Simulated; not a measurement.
**SiH4+ (doublet): one geometry, many settings at distance Si1–H3 = 1.349 Å**

What do other methods and options give for SiH4+ (doublet) at this geometry, and how long do they take?

The runs use an electronic-structure code, Gaussian basis; the settings change from run to run.

19 further runs of the same task are left out: 14 that didn't finish, 5 set aside as unsound or not needed.

## Step 1: The system

The geometry derives from a PBE0/def2-TZVP stationary point (not a proven minimum). One bond is set to the value named and the two fragments are kept rigid.

5 atoms, charge 1, spin multiplicity 2.

Atoms are counted from 1 here; the program's logs count them from 0.

Bond lengths: Si1–H2 1.538 Å, Si1–H3 1.349 Å, Si1–H4 1.538 Å, Si1–H5 1.538 Å. Angles: H2–Si1–H3 90.0°, H2–Si1–H4 90.0°, H2–Si1–H5 180.0°, H3–Si1–H4 180.0°, H3–Si1–H5 90.0°, H4–Si1–H5 90.0°.

## Step 2: NEVPT2(5,4)/def2-mTZVP

File in.yaml:

```yaml
crystal:
  periodic: [false, false, false]
  atoms:
    - {symbol: Si, position_ang: [-0.000065, -0.004175, 0.004202]}
    - {symbol: H, position_ang: [-0.011231, 1.086687, 1.087978]}
    - {symbol: H, position_ang: [-0.014841, -0.954968, 0.961059]}
    - {symbol: H, position_ang: [0.016778, 1.079652, -1.086538]}
    - {symbol: H, position_ang: [0.011101, -1.095037, -1.079574]}
basis:
  gaussian: {orbitals: def2-mTZVP}
total_charge: 1
magnetization: {spin_polarized: false, initial_magnetization: 1}
correlation: {method: sc_nevpt2, electrons: all, active_space: {window: {electrons: 5, orbitals: 4}}}
accuracy: high
output: {forces: true}
```

Run with:

```sh
$ dft run in.yaml --threads 1 --pin off --events-out ev --progress --plain --max-ram 2393MiB
```

Output:

```text
Functional definition: HF
  name "HF"
  cite "Fock, Z. Phys. 61, 126 (1930) doi:10.1007/BF01340294"
  parent pbe
  exchange = exact_x
  correlation = 0
649 factors; integrals over basis functions are off by at most 3.9e-9 eV
mean field evaluation 1: about -7911.9011 eV, gradient 7.6e0 eV
mean field evaluation 2: about -7911.9018 eV, gradient 7.5e0 eV
mean field evaluation 4: about -7912.1891 eV, gradient 2.3e-1 eV
mean field evaluation 8: about -7912.1899 eV, gradient 2.1e-7 eV
mean field -7912.18989710 eV, -290.7676156435 hartree, gradient 6.2e-8 eV, S^2 0.750000; 0 other end points of the search recorded, 0 dependent functions left out
reference -7912.18989710 eV, -290.7676156435 hartree; 9, 8 occupied and 25, 26 virtual orbitals, 649 factors
state -7912.77768360 eV, -290.7892163989 hartree
state -7912.77768360 eV, -290.7892163989 hartree; corrected -7915.50145168 eV, -290.8893130295 hartree
the calculation of the forces begins
WARN: the results are in doubt because the forces break the atoms' symmetry
Total energy: -7915.50145168 eV, -290.8893130295 hartree
Atom 0 at    -0.000065    -0.004175     0.004202 Å, force     0.035346     2.283436    -2.287176 eV/Å
Atom 1 at    -0.011231     1.086687     1.087978 Å, force     0.002524     0.201384    -0.155683 eV/Å
Atom 2 at    -0.014841    -0.954968     0.961059 Å, force    -0.041156    -2.608068     2.673246 eV/Å
Atom 3 at     0.016778     1.079652    -1.086538 Å, force     0.000223     0.197502     0.022059 eV/Å
Atom 4 at     0.011101    -1.095037    -1.079574 Å, force     0.003063    -0.074255    -0.252446 eV/Å
Dipole moment:     0.000224     0.041276    -0.009133 e Å
In doubt: the forces break the atoms' symmetry
```

It took 0.94 s on 1 thread of Intel Xeon 6975P-C, shared host.

From the report: 24 determinants; active occupations 1.99, 1.97, 1.00, 0.03. Mind the lines of doubt at the end of the log.

## Step 3: MRCISD+Q(1,6)/6-31G

Edit in.yaml of step 2 so:

```diff
@@ -9,7 +9,6 @@
 basis:
-  gaussian: {orbitals: def2-mTZVP}
+  gaussian: {orbitals: 6-31G}
 total_charge: 1
 magnetization: {spin_polarized: false, initial_magnetization: 1}
-correlation: {method: sc_nevpt2, electrons: all, active_space: {window: {electrons: 5, orbitals: 4}}}
-accuracy: high
-output: {forces: true}
+correlation: {method: fic_mrcisd_q, electrons: all, active_space: {window: {electrons: 1, orbitals: 6}}}
+scf: {lower_state_search: off}
```

Same command.

Output, shortened:

```text
Functional definition: HF
  name "HF"
  cite "Fock, Z. Phys. 61, 126 (1930) doi:10.1007/BF01340294"
  parent pbe
[...]
268 factors; integrals over basis functions are off by at most 2.0e-4 eV
[...]
mean field -7910.38642798 eV, -290.7013393757 hartree, gradient 2.9e-6 eV, S^2 0.750000; 0 other end points of the search recorded, 0 dependent functions left out
reference -7910.38642798 eV, -290.7013393757 hartree; 9, 8 occupied and 12, 13 virtual orbitals, 268 factors
state -7910.38642798 eV, -290.7013393757 hartree
contracted CI cycle   1: correlation 0.00000000 eV, 0.0000000000 hartree, residual 1.10e1 eV
contracted CI cycle   2: correlation -2.28056297 eV, -0.0838091434 hartree, residual 2.38e0 eV
contracted CI cycle   3: correlation -2.36636537 eV, -0.0869623234 hartree, residual 6.21e-1 eV
contracted CI cycle   4: correlation -2.37209403 eV, -0.0871728479 hartree, residual 1.55e-1 eV
contracted CI cycle   5: correlation -2.37257933 eV, -0.0871906823 hartree, residual 4.76e-2 eV
contracted CI cycle   6: correlation -2.37262625 eV, -0.0871924065 hartree, residual 1.60e-2 eV
contracted CI cycle   7: correlation -2.37263056 eV, -0.0871925647 hartree, residual 4.23e-3 eV
contracted CI cycle   8: correlation -2.37263083 eV, -0.0871925748 hartree, residual 9.18e-4 eV
state -7910.38642798 eV, -290.7013393757 hartree; corrected -7912.92166354 eV, -290.7945075641 hartree
WARN: 5 active orbitals are nearly empty or full. The corrections depend on them more than the energy does, and are more stable in an active space without them
Total energy: -7912.92166354 eV, -290.7945075641 hartree
Checks for a lower state left out: stability, starts, cluster_reference, orbital_swaps, neighbouring_geometries, increment
```

Run time: 0.66 s. Hardware: 1 thread of Intel Xeon 6975P-C, shared host.

From the report: 4 determinants; active occupations 1.00, 0.00, 0.00, 0.00, 0.00, 0.00. The report marks this result as in doubt.

## Step 4: BCCD(T) on ROHF/6-31G

Edit in.yaml of step 3 so:

```diff
@@ -12,3 +12,4 @@
 magnetization: {spin_polarized: false, initial_magnetization: 1}
-correlation: {method: fic_mrcisd_q, electrons: all, active_space: {window: {electrons: 1, orbitals: 6}}}
-scf: {lower_state_search: off}
+correlation: {method: bccd_t, electrons: all}
+accuracy: high
+output: {forces: true}
```

Launched as before.

Output, shortened:

```text
Functional definition: HF
  name "HF"
  cite "Fock, Z. Phys. 61, 126 (1930) doi:10.1007/BF01340294"
  parent pbe
[...]
471 factors; integrals over basis functions are off by at most 2.9e-9 eV
[...]
mean field -7910.38652871 eV, -290.7013430775 hartree, gradient 1.4e-8 eV, S^2 0.750000; 1 other end points of the search recorded, 0 dependent functions left out
determinant -7910.38652871 eV, -290.7013430775 hartree, with singles and doubles -7912.84762989 eV, -290.7917868778 hartree
determinant -7908.11384984 eV, -290.6178236696 hartree, with singles and doubles -7911.19258649 eV, -290.7309651544 hartree
reference -7910.38652871 eV, -290.7013430775 hartree; 9, 8 occupied and 12, 13 virtual orbitals, 471 factors
second order -1.60940291 eV of doubles, -0.16921548 eV of singles
cycle   1  -2.46572981 eV  change   -4.6e-3 eV  update   4.5e-3
[...]
cycle  18  -2.46024954 eV  change   -1.7e-9 eV  update   1.0e-9
perturbative correction -0.03049492 eV, -0.0011206677 hartree
[...]
Total energy: -7912.87727317 eV, -290.7928762481 hartree
Atom 0 at    -0.000065    -0.004175     0.004202 Å, force     0.037293     2.399725    -2.415031 eV/Å
Atom 1 at    -0.011231     1.086687     1.087978 Å, force    -0.003405     0.755716     0.414832 eV/Å
Atom 2 at    -0.014841    -0.954968     0.961059 Å, force    -0.049109    -3.160050     3.180205 eV/Å
Atom 3 at     0.016778     1.079652    -1.086538 Å, force     0.006594     0.424330    -0.427037 eV/Å
Atom 4 at     0.011101    -1.095037    -1.079574 Å, force     0.008627    -0.419721    -0.752969 eV/Å
Dipole moment:     0.000196     0.012609    -0.012690 e Å
```

It took 1.7 s on 1 thread of Intel Xeon 6975P-C, shared host.

From the report: correlation -2.4907 eV; largest double amplitude 0.08.

## Step 5: CCSDT(Q) on ROHF/6-31G

Edit in.yaml of step 4 so:

```diff
@@ -12,4 +12,4 @@
 magnetization: {spin_polarized: false, initial_magnetization: 1}
-correlation: {method: bccd_t, electrons: all}
+correlation: {method: ccsdt_q, electrons: outside_noble_gas}
 accuracy: high
-output: {forces: true}
+scf: {omitted_lower_state_checks: [cluster_reference]}
```

Same command.

Output, shortened:

```text
Functional definition: HF
  name "HF"
  cite "Fock, Z. Phys. 61, 126 (1930) doi:10.1007/BF01340294"
  parent pbe
[...]
471 factors; integrals over basis functions are off by at most 2.9e-9 eV
[...]
mean field -7910.38652871 eV, -290.7013430775 hartree, gradient 1.4e-8 eV, S^2 0.750000; 0 other end points of the search recorded, 0 dependent functions left out
5 core orbitals not correlated: weight in the atoms' cores, before any rotation towards them, 1.000 or more for the frozen orbitals, at most 0.000 for the correlated occupied ones
reference -7910.38652871 eV, -290.7013430775 hartree; 4, 3 occupied and 12, 13 virtual orbitals, 471 factors
second order -1.50980138 eV of doubles, -0.16920376 eV of singles
cycle   1  -2.14118573 eV  change   -4.5e-1 eV  update   6.0e-2
[...]
cycle  20  -2.40739166 eV  change  -2.4e-10 eV  update  5.4e-10
perturbative correction -0.00019334 eV, -0.0000071051 hartree
Total energy: -7912.79411371 eV, -290.7898201942 hartree
Checks for a lower state left out: cluster_reference
```

It took 1.8 s on 1 thread of Intel Xeon 6975P-C, shared host.

From the report: correlation -2.4076 eV; T1 0.028; largest double amplitude 0.09.

## Step 6: CCSDT(Q) on ROHF/6-31G

Edit in.yaml of step 5 so:

```diff
@@ -12,4 +12,3 @@
 magnetization: {spin_polarized: false, initial_magnetization: 1}
-correlation: {method: ccsdt_q, electrons: outside_noble_gas}
-accuracy: high
+correlation: {method: ccsdt_q, electrons: outside_noble_gas, diis_vectors: 2}
 scf: {omitted_lower_state_checks: [cluster_reference]}
```

The command is unchanged.

Output, shortened:

```text
Functional definition: HF
  name "HF"
  cite "Fock, Z. Phys. 61, 126 (1930) doi:10.1007/BF01340294"
  parent pbe
[...]
457 factors; integrals over basis functions are off by at most 3.2e-8 eV
[...]
mean field -7910.38652870 eV, -290.7013430773 hartree, gradient 3.3e-6 eV, S^2 0.750000; 0 other end points of the search recorded, 0 dependent functions left out
5 core orbitals not correlated: weight in the atoms' cores, before any rotation towards them, 1.000 or more for the frozen orbitals, at most 0.000 for the correlated occupied ones
reference -7910.38652870 eV, -290.7013430773 hartree; 4, 3 occupied and 12, 13 virtual orbitals, 457 factors
second order -1.50980139 eV of doubles, -0.16920376 eV of singles
cycle   1  -2.14118576 eV  change   -4.5e-1 eV  update   6.0e-2
[...]
cycle  13  -2.40739190 eV  change    3.9e-7 eV  update   5.0e-7
perturbative correction -0.00019334 eV, -0.0000071052 hartree
Total energy: -7912.79411395 eV, -290.7898202031 hartree
Checks for a lower state left out: cluster_reference
```

Wall time 1.6 s (1 thread of Intel Xeon 6975P-C, shared host).

From the report: correlation -2.4076 eV; T1 0.028; largest double amplitude 0.09.

## Step 7: CCSD(T)/6-31G

Edit in.yaml of step 6 so:

```diff
@@ -12,3 +12,5 @@
 magnetization: {spin_polarized: false, initial_magnetization: 1}
-correlation: {method: ccsdt_q, electrons: outside_noble_gas, diis_vectors: 2}
-scf: {omitted_lower_state_checks: [cluster_reference]}
+hamiltonian: {xc: {name: r2SCAN}}
+correlation: {method: ccsd_t, electrons: outside_noble_gas, diis_vectors: 12}
+accuracy: high
+scf: {lower_state_search: light}
```

Same command.

Output, shortened:

```text
Functional definition: r2SCAN
  name "r2SCAN"
  cite "Furness, Kaplan, Ning, Perdew & Sun, J. Phys. Chem. Lett. 11, 8208 (2020) doi:10.1021/acs.jpclett.0c02405"
  cite "Furness, Kaplan, Ning, Perdew & Sun, J. Phys. Chem. Lett. 11, 9248 (2020) doi:10.1021/acs.jpclett.0c03077"
  parent r2scan
[...]
471 factors; integrals over basis functions are off by at most 2.9e-9 eV
[...]
mean field -7926.98099509 eV, -291.3111784689 hartree, gradient 2.5e-8 eV, S^2 0.750000; 4 other end points of the search recorded, 0 dependent functions left out
5 core orbitals not correlated: weight in the atoms' cores, before any rotation towards them, 1.000 or more for the frozen orbitals, at most 0.000 for the correlated occupied ones
reference -7910.27654844 eV, -290.6973013771 hartree; 4, 3 occupied and 12, 13 virtual orbitals, 471 factors
second order -1.55152411 eV of doubles, -0.24081406 eV of singles
cycle   1  -2.23659548 eV  change   -4.4e-1 eV  update   5.7e-2
[...]
cycle  20  -2.44634715 eV  change   3.0e-10 eV  update  5.8e-10
perturbative correction -0.02843794 eV, -0.0010450751 hartree
Total energy: -7912.75133353 eV, -290.7882480518 hartree
```

Run time: 3.9 s. Hardware: 1 thread of Intel Xeon 6975P-C, shared host.

From the report: correlation -2.4748 eV; T1 0.030; largest double amplitude 0.08. The orbitals are Kohn-Sham ones, so correlation energy and T1 don't compare with those on Hartree-Fock orbitals.

## Step 8: All runs side by side

Where basis and cores are those of an earlier FCI/6-31G run (-7912.7942 eV), and the state is the same kind, the miss against it is given. † marks a result that the program doubts.

| level | correlated | functions | energy (eV) | from FCI (meV) | time |
| --- | --- | --- | --- | --- | --- |
| NEVPT2(5,4)/def2-mTZVP † | all | 34 | -7915.5015 |  | 0.94 s |
| MRCISD+Q(1,6)/6-31G † | all | 21 | -7912.9217 |  | 0.66 s |
| BCCD(T) on ROHF/6-31G | all | 21 | -7912.8773 |  | 1.7 s |
| CCSDT(Q) on ROHF/6-31G | outside noble gas | 21 | -7912.7941 | 0.1 | 1.8 s |
| CCSDT(Q) on ROHF/6-31G | outside noble gas | 21 | -7912.7941 | 0.1 | 1.6 s |
| CCSD(T)/6-31G (on r2SCAN orbitals) | outside noble gas | 21 | -7912.7513 | 42.8 | 3.9 s |

## Step 9: Results

| quantity | value |
| --- | --- |
| runs | 6 |
| quickest | MRCISD+Q(1,6)/6-31G †, 0.66 s |
| slowest | CCSD(T)/6-31G (on r2SCAN orbitals), 3.9 s |

What this shows: Total energies in different bases, with other cores or another treatment of relativity can't be set against each other. CCSD(T)/6-31G (on r2SCAN orbitals) took 6 times as long as MRCISD+Q(1,6)/6-31G †; the jobs differ in more than the method. Among the correlated runs with a miss given, it spans +0 to +43 meV. Cores frozen from Kohn-Sham orbitals shift the total energy.
